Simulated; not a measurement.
## Data sheet: FeSi$_{2}$ (DFT)

FeSi2:
```
FeSi2
1.0
    4.89119    -3.85409     0.00000
    4.89119     3.85409     0.00000
    0.00000     0.00000     7.74552
Fe Si
8 16
Cartesian
  4.89119  -2.37284   2.42123
  4.89119   2.37284   5.32429
  4.89119  -1.48125   6.29399
  4.89119   1.48125   1.45153
  7.00527   0.00000   0.00000
  2.77712   0.00000   0.00000
  7.66831   0.00000   3.87276
  2.11407   0.00000   3.87276
  6.12846   0.34645   5.62787
  3.65392  -0.34645   2.11765
  8.54511  -0.34645   1.75511
  1.23727   0.34645   5.99041
  6.12846  -0.34645   2.11765
  3.65392   0.34645   5.62787
  8.54511   0.34645   5.99041
  1.23727  -0.34645   1.75511
  6.14698  -1.74440   4.26126
  3.63541   1.74440   3.48426
  3.63541  -2.10969   0.38850
  6.14698   2.10969   7.35703
  6.14698   1.74440   3.48426
  3.63541  -1.74440   4.26126
  3.63541   2.10969   7.35703
  6.14698  -2.10969   0.38850
```

Space group Cmce (No. 64); conventional cell a = 9.782 Å, b = 7.708 Å, c = 7.746 Å, α = 90.00°, β = 90.00°, γ = 90.00°.

Method: DFT-PBEsol with PAW potentials. The cell and atoms are relaxed at this level. Other levels are named where they apply.

Cell and energy:

```json
{
 "volume_per_atom": "12.17 Å³",
 "density": "5.10 g/cm³",
 "Formation energy from the elements (no fitted shifts)": "-0.56 eV/atom"
}
```

Electronic structure:

```json
{
 "band_gap": "0.74 eV (indirect)",
 "valence_band_maximum": "at Y (k = 0.500, 0.500, 0.000)",
 "conduction_band_minimum": "off the standard path, at k = (-0.062, -0.062, 0.292)",
 "smallest_direct_gap_on_the_standard_path": "0.79 eV",
 "Weight of the conduction-edge state by species (Voronoi cells)": "Fe 83 %, Si 17 %",
 "hole_effective_mass": "0.22, 0.27, 0.27 mₑ (principal values)",
 "Weight of the valence-edge state by species (Voronoi cells)": "Fe 51 %, Si 49 %",
 "HSE06 gap on the PBEsol cell": "1.63 eV"
}
```

Mechanics:

```json
{
 "Bulk modulus (Birch–Murnaghan fit)": "194 GPa",
 "Pressure derivative B′": "4.3",
 "Elastic constants (relaxed ions, GPa)": "C11 = 356, C22 = 403, C33 = 397, C12 = 99.1, C13 = 80.0, C23 = 124, C44 = 146, C55 = 126, C66 = 132",
 "mechanical_stability": "stable (all eigenvalues of C positive)",
 "hill_bulk_and_shear_moduli": "195 and 137 GPa",
 "Young's modulus": "333 GPa",
 "Poisson's ratio": "0.21",
 "debye_temperature_from_the_elastic_constants": "743 K"
}
```

Phonons:

```json
{
  "Highest zone-centre frequency (without LO–TO term)": "526 cm⁻¹",
  "zone_centre_stability": "no imaginary mode at Γ"
}
```

Measured values beside these (the calculation is for a static lattice, so differences also hold thermal and zero-point effects unless the basis says static lattice):

```tsv
quantity	measured	PBEsol	basis and source
gap (eV)	0.81	0.74; HSE06 1.63	optical gap; 0 K or low temperature; 4 K; as given in Haruhiko Udono, Isao Kikuma, Tsuyoshi Okuno et al., Applied Physics Letters (2004), arXiv:cond-mat/0405482
```

The first step of the workflow began from a Materials Project structure, measured or hypothetical; the Crystallography Open Database files this formula in space group No. 64, but the cells were not matched. Its standing as an ambient phase is unchecked. The PBEsol relaxation kept the symmetry of its start. The run is not spin-polarised. The references are the lowest solids computed at this level, not always the standard phases.

Potentials: the later of the program's two PAW sets.
